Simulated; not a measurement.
Data sheet: NiSO4 (DFT)

NiSO₄:
```
CELL_PARAMETERS angstrom
      3.92370     2.58050     0.00000
     -3.92370     2.58050     0.00000
      0.00000     0.00000     6.29695
ATOMIC_POSITIONS crystal
  Ni 0.00000 0.00000 0.00000
  Ni 0.00000 0.00000 0.50000
  S  0.64868 0.35132 0.75000
  S  0.35132 0.64868 0.25000
  O  0.22891 0.29904 0.25000
  O  0.77109 0.70096 0.75000
  O  0.29904 0.22891 0.75000
  O  0.70096 0.77109 0.25000
  O  0.25109 0.74891 0.44447
  O  0.74891 0.25109 0.55553
  O  0.74891 0.25109 0.94447
  O  0.25109 0.74891 0.05553
```
The run is spin-polarised; directions of the spins, atom by atom: ↑ ↓ 0 0 0 0 0 0 0 0 0 0.

Space group Cmcm (No. 63); conventional cell a = 5.161 Å, b = 7.847 Å, c = 6.297 Å, α = β = γ = 90.00°.

Method: r²SCAN (plane waves, PAW). Geometry: relaxed at this level of theory. Other levels are named where they apply.

**Cell and energy**

```yaml
volume_per_atom: 10.63 Å³
density: 4.03 g/cm³
Formation energy from the elements (no fitted shifts): -1.38 eV/atom
```

**Electronic structure**

```yaml
band_gap: 2.74 eV (indirect)
valence_band_maximum: at Y2 (k = 0.500, 0.500, 0.000 in fractions of the reciprocal vectors)
conduction_band_minimum: at L2 (k = 0.000, 0.500, 0.500 in fractions of the reciprocal vectors) (2 equivalent valleys)
smallest_direct_gap_on_the_standard_path: 2.98 eV
```

**Magnetism**

```yaml
magnetic_order: antiferromagnetic
net_moment: 0.00 μB per atom
```

Measured values beside these (the calculation is for a static lattice, so differences also hold thermal and zero-point effects unless the basis says static lattice):

| quantity | measured | r²SCAN | basis and source |
|---|---|---|---|
| ΔH_f (eV/atom) | -1.51 | -1.38 | room temperature; 298 K; as given in Amanda Wang, Ryan Kingsbury, Matthew McDermott et al., Scientific Reports (2021), doi:10.1038/s41598-021-94550-5 |

The workflow started from a Materials Project entry (that database holds measured and hypothetical structures alike); the Crystallography Open Database files this formula in space group No. 63, but the cells were not matched. Its standing as an ambient phase is unchecked. The cell was relaxed with r²SCAN under the symmetry of its start, as lowered by the spin order; whether a distortion lowers the energy is not shown. Magnetic state: antiferromagnetic, chosen from 2 collinear starts compared on coarse meshes (ties went to the first, and starts can fall back to one state), not a proven ground state. Other orbital occupations within this spin state were not tried. No Hubbard U is applied. Point labels and valley counts follow the cell and symmetry of the run, lower than the named group. The references are the lowest solids computed at this level, not always the standard phases (solids in place of the gases).

Potentials: the later of the program's two PAW sets.
